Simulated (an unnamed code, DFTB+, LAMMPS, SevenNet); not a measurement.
Ladder of methods for the elastic constant C13 of α-quartz (SiO2)

Reference value: 11.8 GPa (measured, 298 K, not corrected to a static lattice, C14's sign depends on the axes; as tabulated in Xie et al. (2023), arXiv:2212.00284).

```csv
level (code),value (GPa),cell (Å³/atom)
"ionic model pedone2006 (rigid ions, LAMMPS)",11.8,12.68
"ionic model sierka1997 (shell model, LAMMPS)",28.7,12.62
"ionic model teter-deng-du (rigid ions, LAMMPS)",3.5,13.50
DFTB cp2k-nonscc-sid (DFTB+),…,12.29
SevenNet-0 (SevenNet),13.3,13.37
PBEsol (unnamed code),…,12.84
```

Problem. Some entries are withheld; supply them.

Solution. 
- DFTB cp2k-nonscc-sid (DFTB+), value (GPa): 1.8
- PBEsol (unnamed code), value (GPa): 7.9

Differences against the reference: ionic model pedone2006 0.0 %, ionic model sierka1997 +143 %, ionic model teter-deng-du -70 %, DFTB cp2k-nonscc-sid -85 %, SevenNet-0 +12.7 %, PBEsol -33 %.

Leaving aside ionic model pedone2006, ionic model sierka1997, ionic model teter-deng-du, which can be fitted to such values or carry a doubt: The reference is not for a static lattice or low temperature, so close values are not ranked against it. Off by more than 25 % (a bound picked here): DFTB cp2k-nonscc-sid (-85 %), PBEsol (-33 %).

The measured value isn't corrected to a static lattice, so vibrations enter the comparison.  DFTB cp2k-nonscc-sid: this tight-binding set is not self-consistent in the charges. Each level is taken at its own relaxed cell. The unnamed code's density-functional and Hartree–Fock values are scalar-relativistic unless marked +SOC, with PAW data made under PBE.

Empirical potentials (ionic model pedone2006, ionic model sierka1997, ionic model teter-deng-du) are fitted to chosen data, which need not cover the solid at hand: agreement can be built in, and what lay outside the fit can be far off. Machine-learned potentials (SevenNet-0) are trained on DFT data, which may include these solids.

Differences are worked out from the printed values.
